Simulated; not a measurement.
# AlH₃+ (quartet): trial inputs and their diagnosis

2 inputs are run for AlH₃+ (quartet) as typed; the log has to tell whether the result can be used and what must change.

Computed with an electronic-structure code, Gaussian basis. Level: the settings change from run to run.

## 1. The system

The geometry is a PBE0/def2-TZVP stationary point (not a proven minimum) of the parent state, kept for this charge and spin.

4 atoms, charge 1, spin multiplicity 4.

Atoms are counted from 1 here; the program's logs count them from 0.

Bond lengths: Al1–H2 1.590 Å, Al1–H3 1.843 Å, Al1–H4 1.843 Å, H3–H4 0.841 Å. Angles: H2–Al1–H3 101.8°, H2–Al1–H4 101.8°, H3–Al1–H4 26.4°, Al1–H3–H4 76.8°, Al1–H4–H3 76.8°.

## 2. Attempt 1

Input file in.yaml:

```yaml
crystal:
  periodic: [false, false, false]
  atoms:
    - {symbol: Al, position_ang: [0.000000, 0.074413, -0.095633]}
    - {symbol: H, position_ang: [0.000000, -1.372409, -0.753982]}
    - {symbol: H, position_ang: [0.420650, -0.309773, 1.656991]}
    - {symbol: H, position_ang: [-0.420650, -0.309773, 1.656991]}
basis:
  gaussian: {orbitals: "6-31G*"}
total_charge: 1
magnetization: {spin_polarized: false, initial_magnetization: 3}
hamiltonian: {xc: pbe0}
correlation: {method: sc_nevpt2, electrons: outside_noble_gas, active_space: {window: {electrons: 5, orbitals: 5}}}
```

Run with:

```console
$ dft run in.yaml --threads 1 --pin off --events-out ev --progress --plain --max-ram 2393MiB
```

What it wrote:

```text
Error: invalid value for `correlation.active_space`: it starts from restricted Hartree–Fock orbitals; set hamiltonian.xc: hf without magnetization.spin_polarized
```

It took 0.03 s on 1 thread of Arm Neoverse V2, shared host.

Diagnosis: The run was refused. An active space is asked on a functional's orbitals. Fix: start from Hartree-Fock.

## 3. Attempt 2

Input file in.yaml:

```yaml
crystal:
  periodic: [false, false, false]
  atoms:
    - {symbol: Al, position_ang: [0.050000, -1.322409, -0.703982]}
    - {symbol: H, position_ang: [0.000000, -1.372409, -0.753982]}
    - {symbol: H, position_ang: [0.420650, -0.309773, 1.656991]}
    - {symbol: H, position_ang: [-0.420650, -0.309773, 1.656991]}
basis:
  gaussian: {orbitals: "6-31G*"}
total_charge: 1
magnetization: {spin_polarized: false, initial_magnetization: 3}
hamiltonian: {xc: {name: r2SCAN}}
correlation: {method: ccsdt_q, electrons: outside_noble_gas}
output: {forces: true}
```

Launched as before.

What it wrote, cut to the lines that bear on the results:

```text
Functional definition: r2SCAN
  name "r2SCAN"
  cite "Furness, Kaplan, Ning, Perdew & Sun, J. Phys. Chem. Lett. 11, 8208 (2020) doi:10.1021/acs.jpclett.0c02405"
  cite "Furness, Kaplan, Ning, Perdew & Sun, J. Phys. Chem. Lett. 11, 9248 (2020) doi:10.1021/acs.jpclett.0c03077"
  parent r2scan
[...]
422 factors; integrals over basis functions are off by at most 1.3e-7 eV
[...]
a density is far from that of the atoms, so the factors are made again for it
443 factors; integrals over basis functions are off by at most 1.1e-7 eV
[...]
mean field -5283.17332070 eV, -194.1530384721 hartree, gradient 1.1e-6 eV, S^2 3.750000; 9 other end points of the search recorded, 0 dependent functions left out
[...]
5 core orbitals not correlated: weight in the atoms' cores, before any rotation towards them, 0.993 or more for the frozen orbitals, at most 0.004 for the correlated occupied ones
reference -5269.86867583 eV, -193.6641017915 hartree; 4, 1 occupied and 16, 19 virtual orbitals, 443 factors
second order -0.90075532 eV of doubles, -0.18011131 eV of singles
cycle   1  -1.27578516 eV  change   -2.0e-1 eV  update   4.5e-2
[...]
cycle  30  -1.41291208 eV  change   -2.0e-8 eV  update   1.2e-7
perturbative correction -0.00014751 eV, -0.0000054208 hartree
[...]
Total energy: -5271.28173541 eV, -193.7160307734 hartree
Atom 0 at     0.050000    -1.322409    -0.703982 Å, force 12477.972377 12476.134971 12473.675565 eV/Å
Atom 1 at     0.000000    -1.372409    -0.753982 Å, force -12477.882763 -12475.726702 -12472.864982 eV/Å
Atom 2 at     0.420650    -0.309773     1.656991 Å, force    -1.561829    -0.208124    -0.406737 eV/Å
Atom 3 at    -0.420650    -0.309773     1.656991 Å, force     1.472215    -0.200145    -0.403846 eV/Å
Dipole moment:    -0.049072    -0.015920     0.042387 e Å
```

It took 35 s on 1 thread of Arm Neoverse V2, shared host.

What is wrong: The run converged, which proves nothing about the input. One atom lies on top of another. The shortest distance is 0.09 Å, against 0.84 Å in the geometry of step 1. Its energy belongs to another geometry. To mend it, restore its position.

## 4. How the runs ended

```csv
attempt,level,ended,cause,time
1,"NEVPT2(5,5)/6-31G*",refused,an active space is asked on a functional's orbitals,0.03 s
2,CCSDT(Q)/6-31G*,converged,one atom lies on top of another,35 s
```

1 refused, 1 converged. The input that converges on a wrong geometry or spin is the dangerous one: no error points at it, so geometry and ⟨S²⟩ have to be checked.
